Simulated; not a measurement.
# AlP (triplet): correlated methods under varied settings at distance Al1–P2 = 2.002 Å, part 2 of 2

Gaussian basis; the settings change from run to run.

**10. CCSDT(Q)/B on UHF/6-31G**

File in.yaml:

```yaml
crystal:
  periodic: [false, false, false]
  atoms:
    - {symbol: Al, position_ang: [0.000000, 0.000000, 0.000000]}
    - {symbol: P, position_ang: [0.000000, 0.000000, 2.002000]}
basis:
  gaussian: {orbitals: 6-31G}
magnetization: {spin_polarized: true, initial_magnetization: 2}
hamiltonian: {pseudopotentials: {relativity: scalar}}
correlation: {method: ccsdt_q_b, electrons: valence}
accuracy: high
output: {forces: true}
```

Command:

```
dft run in.yaml --threads 1 --pin off --events-out ev --progress --plain --max-ram 2393MiB
```

What it wrote:

```text
Functional definition: HF
  name "HF"
  cite "Fock, Z. Phys. 61, 126 (1930) doi:10.1007/BF01340294"
  parent pbe
  exchange = exact_x
  correlation = 0
519 factors; integrals over basis functions are off by at most 3.3e-9 eV
mean field evaluation 1: about -15880.9051 eV, gradient 7.8e0 eV
mean field evaluation 2: about -15880.9107 eV, gradient 7.8e0 eV
mean field evaluation 4: about -15881.6587 eV, gradient 1.0e0 eV
mean field evaluation 8: about -15881.6906 eV, gradient 1.8e-2 eV
mean field evaluation 16: about -15880.9053 eV, gradient 7.8e0 eV
mean field evaluation 32: about -15881.6906 eV, gradient 4.7e-4 eV
mean field evaluation 64: about -15878.9103 eV, gradient 3.0e0 eV
mean field evaluation 96: about -15881.3194 eV, gradient 3.2e0 eV
mean field evaluation 128: about -15879.2097 eV, gradient 5.8e-3 eV
mean field evaluation 160: about -15881.2874 eV, gradient 7.9e-3 eV
mean field evaluation 192: about -15879.2090 eV, gradient 2.7e-2 eV
mean field evaluation 224: about -15878.7870 eV, gradient 1.7e-2 eV
mean field evaluation 256: about -15877.1925 eV, gradient 1.9e-4 eV
mean field evaluation 288: about -15877.6882 eV, gradient 1.3e0 eV
mean field evaluation 320: about -15877.6604 eV, gradient 1.5e0 eV
mean field evaluation 352: about -15877.2383 eV, gradient 1.5e0 eV
mean field evaluation 384: about -15881.6906 eV, gradient 1.9e-2 eV
mean field evaluation 416: about -15879.2091 eV, gradient 5.4e-3 eV
mean field evaluation 448: about -15878.7870 eV, gradient 1.4e-2 eV
mean field evaluation 480: about -15878.1537 eV, gradient 7.3e-4 eV
mean field evaluation 512: about -15877.7302 eV, gradient 2.2e0 eV
mean field evaluation 544: about -15879.4192 eV, gradient 7.1e-1 eV
mean field evaluation 576: about -15879.2476 eV, gradient 1.6e0 eV
mean field evaluation 608: about -15879.2091 eV, gradient 8.8e-3 eV
mean field evaluation 640: about -15877.2513 eV, gradient 5.0e0 eV
mean field evaluation 672: about -15877.2513 eV, gradient 5.0e0 eV
mean field evaluation 704: about -15881.6906 eV, gradient 6.0e-3 eV
mean field evaluation 736: about -15881.6903 eV, gradient 5.0e-2 eV
mean field evaluation 768: about -15881.4141 eV, gradient 8.4e-1 eV
mean field evaluation 800: about -15880.5079 eV, gradient 3.2e0 eV
mean field evaluation 832: about -15879.9751 eV, gradient 3.4e0 eV
mean field evaluation 864: about -15877.9922 eV, gradient 3.9e-2 eV
mean field -15881.69062625 eV, -583.6413655180 hartree, gradient 2.4e-8 eV, S^2 2.030104; 20 other end points of the search recorded, 0 dependent functions left out
determinant -15881.69062625 eV, -583.6413655180 hartree, with singles and doubles -15883.95146334 eV, -583.7244497486 hartree
determinant -15881.28744987 eV, -583.6265490593 hartree, with singles and doubles -15883.11409594 eV, -583.6936770643 hartree
determinant -15879.62122843 eV, -583.5653165509 hartree, with singles and doubles -15882.04133406 eV, -583.6542537924 hartree
determinant -15879.20906738 eV, -583.5501699116 hartree, with singles and doubles -15880.52025242 eV, -583.5983550733 hartree
determinant -15878.78696595 eV, -583.5346579704 hartree, with singles and doubles -15880.41910957 eV, -583.5946381419 hartree
determinant -15878.69210009 eV, -583.5311717144 hartree, with singles and doubles -15880.73093895 eV, -583.6060976604 hartree
10 core orbitals not correlated: weight in the atoms' cores, before any rotation towards them, 1.000 or more for the frozen orbitals, at most 0.000 for the correlated occupied ones
reference -15881.69062625 eV, -583.6413655180 hartree; 5, 3 occupied and 11, 13 virtual orbitals, 519 factors
second order -1.76043464 eV of doubles, -0.00000000 eV of singles
cycle   1  -2.01191601 eV  change   -2.5e-1 eV  update   1.0e-1
cycle   2  -2.21201857 eV  change   -2.0e-1 eV  update   4.9e-2
cycle   3  -2.36496149 eV  change   -1.5e-1 eV  update   3.1e-2
cycle   4  -2.37056040 eV  change   -5.6e-3 eV  update   1.0e-2
cycle   5  -2.37483525 eV  change   -4.3e-3 eV  update   5.1e-3
cycle   6  -2.37906126 eV  change   -4.2e-3 eV  update   3.2e-3
cycle   7  -2.37823535 eV  change    8.3e-4 eV  update   1.7e-3
cycle   8  -2.37820868 eV  change    2.7e-5 eV  update   9.5e-4
cycle   9  -2.37931733 eV  change   -1.1e-3 eV  update   4.4e-4
cycle  10  -2.37888954 eV  change    4.3e-4 eV  update   2.2e-4
cycle  11  -2.37894081 eV  change   -5.1e-5 eV  update   1.2e-4
cycle  12  -2.37893791 eV  change    2.9e-6 eV  update   7.5e-5
cycle  13  -2.37901072 eV  change   -7.3e-5 eV  update   4.3e-5
cycle  14  -2.37900854 eV  change    2.2e-6 eV  update   2.0e-5
cycle  15  -2.37899624 eV  change    1.2e-5 eV  update   1.1e-5
cycle  16  -2.37899324 eV  change    3.0e-6 eV  update   5.8e-6
cycle  17  -2.37899631 eV  change   -3.1e-6 eV  update   2.9e-6
cycle  18  -2.37899720 eV  change   -8.9e-7 eV  update   1.4e-6
cycle  19  -2.37899711 eV  change    9.4e-8 eV  update   7.9e-7
cycle  20  -2.37899682 eV  change    2.9e-7 eV  update   4.8e-7
cycle  21  -2.37899623 eV  change    5.9e-7 eV  update   2.8e-7
cycle  22  -2.37899628 eV  change   -4.8e-8 eV  update   1.5e-7
cycle  23  -2.37899619 eV  change    9.1e-8 eV  update   9.5e-8
cycle  24  -2.37899627 eV  change   -8.0e-8 eV  update   6.6e-8
cycle  25  -2.37899627 eV  change   -2.8e-9 eV  update   3.8e-8
cycle  26  -2.37899618 eV  change    9.2e-8 eV  update   7.3e-8
cycle  27  -2.37899618 eV  change    1.6e-9 eV  update   3.4e-8
cycle  28  -2.37899617 eV  change    7.4e-9 eV  update   1.5e-8
cycle  29  -2.37899617 eV  change    4.6e-9 eV  update   6.6e-9
cycle  30  -2.37899616 eV  change   9.3e-10 eV  update   2.7e-9
cycle  31  -2.37899616 eV  change    1.2e-9 eV  update   1.2e-9
cycle  32  -2.37899616 eV  change   2.7e-10 eV  update  5.1e-10
perturbative correction -0.00252669 eV, -0.0000928543 hartree
the calculation of the forces begins
Total energy: -15884.07214910 eV, -583.7288848687 hartree
Relativity: scalar
Atom 0 at     0.000000     0.000000     0.000000 Å, force     0.000000     0.000000    -6.282807 eV/Å
Atom 1 at     0.000000     0.000000     2.002000 Å, force    -0.000000    -0.000000     6.282807 eV/Å
Dipole moment:    -0.000000    -0.000000    -0.414339 e Å
```

Wall time 15 s (1 thread of Arm Neoverse V1, shared host).

From the report: ⟨S²⟩ of the determinant 2.030 (pure triplet: 2.00); correlation -2.3815 eV; T1 0.033; largest double amplitude 0.10.

**11. The runs in one table**

Where basis and cores are those of an earlier FCI/6-31G run (-15853.3418 eV), and the state is the same kind, the miss against it is given.

| level | correlated | functions | energy (eV) | from FCI (meV) | time |
| --- | --- | --- | --- | --- | --- |
| MRCISD+Q(relaxed)(8,5)/6-31G | outside noble gas | 26 | -15853.3216 | 20.2 | 1.1 s |
| CISD/STO-3G | outside noble gas | 18 | -15669.4972 |  | 0.12 s |
| CASCI(8,7)/6-31G |  | 26 | -15851.5772 | 1764.6 | 0.39 s |
| CASSCF(2,6)/6-31G (mean of several states) |  | 26 | -15849.7485 |  | 2.6 s |
| HF/6-31G |  | 26 | -15850.8482 | 2493.6 | 0.42 s |
| BCCD on ROHF/6-31G (relativity set) | valence | 26 | -15883.9228 |  | 0.48 s |
| CCSD(T)/6-31G (on B3LYP orbitals) | all | 26 | -15853.4857 |  | 2.8 s |
| CCSD on UHF/aug-cc-pVDZ | outside noble gas | 54 | -15857.3885 |  | 7 s |
| CCSDT(Q)/B on UHF/6-31G (relativity set) | valence | 26 | -15884.0721 |  | 15 s |

**12. Summary of results**

The summary covers parts 1 to 2.

| quantity | value |
| --- | --- |
| runs | 9 |
| quickest | CISD/STO-3G, 0.12 s |
| slowest | CCSDT(Q)/B on UHF/6-31G (relativity set), 15 s |

What this shows: Total energies in different bases, with other cores or another treatment of relativity can't be set against each other. CCSDT(Q)/B on UHF/6-31G (relativity set) took 121 times as long as CISD/STO-3G; the jobs differ in more than the method. Hartree-Fock, CASSCF and CASCI lack dynamic correlation by design.
